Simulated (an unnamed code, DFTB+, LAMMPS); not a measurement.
3C-SiC: properties by level of theory

Reference values: lattice constant a 4.346 Å (measured, static lattice: zero-point anharmonic expansion removed, sources range from 4.341 to 4.348; as tabulated in Mejia-Rodriguez and Trickey (2018), arXiv:1807.09216); elastic constant C11 390 GPa (measured, temperature not stated, not corrected to a static lattice; as tabulated in Råsander and Moram (2015), arXiv:1505.02379); elastic constant C44 256 GPa (measured, temperature not stated, no zero-point or thermal correction; as tabulated in Råsander and Moram (2015), arXiv:1505.02379).

```
level (code)                       equilibrium lattice constant a (Å)  elastic constant C11 (GPa)  elastic constant C44 (GPa)
---------------------------------  ----------------------------------  --------------------------  --------------------------
Gao–Weber SiC.gw (LAMMPS)                                       4.360                         265                         101
Tersoff SiC.tersoff (LAMMPS)                                    4.321                         437                         257
Tersoff SiC_1994.tersoff (LAMMPS)                               4.280                         446                         220
DFTB cp2k-nonscc (DFTB+)                                        4.383                         396                         219
HSE06 (unnamed code)                                                  4.349                         417                         260
```

Differences from the reference values (errors of the level alone only where the reference is corrected to a static lattice):

```json
[
 {"level": "Gao–Weber SiC.gw", "lattice constant a (%)": "+0.32", "elastic constant C11 (%)": "-32", "elastic constant C44 (%)": "-61"},
 {"level": "Tersoff SiC.tersoff", "lattice constant a (%)": "-0.58", "elastic constant C11 (%)": "+12.1", "elastic constant C44 (%)": "+0.4"},
 {"level": "Tersoff SiC_1994.tersoff", "lattice constant a (%)": "-1.52", "elastic constant C11 (%)": "+14.4", "elastic constant C44 (%)": "-14.1"},
 {"level": "DFTB cp2k-nonscc", "lattice constant a (%)": "+0.85", "elastic constant C11 (%)": "+1.5", "elastic constant C44 (%)": "-14.5"},
 {"level": "HSE06", "lattice constant a (%)": "+0.07", "elastic constant C11 (%)": "+6.9", "elastic constant C44 (%)": "+1.6"}
]
```

Nearest: lattice constant a, HSE06; elastic constant C11, not ranked (reference at room or unstated temperature); elastic constant C44, not ranked (reference at room or unstated temperature). Empirical potentials aren't ranked on values they can be fitted to.

Empirical potentials (Gao–Weber SiC.gw, Tersoff SiC.tersoff, Tersoff SiC_1994.tersoff) are fitted to chosen data, which need not cover the solid at hand: agreement can be built in, and what lay outside the fit can be far off.

Caveats: this tight-binding set is not self-consistent in the charges (DFTB cp2k-nonscc). The unnamed code's density-functional and Hartree–Fock values are scalar-relativistic unless marked +SOC, with PAW data made under PBE.

Differences are worked out from the printed values.

Static lattice: no zero-point or thermal effects.

The unnamed code is a program for electronic structure.
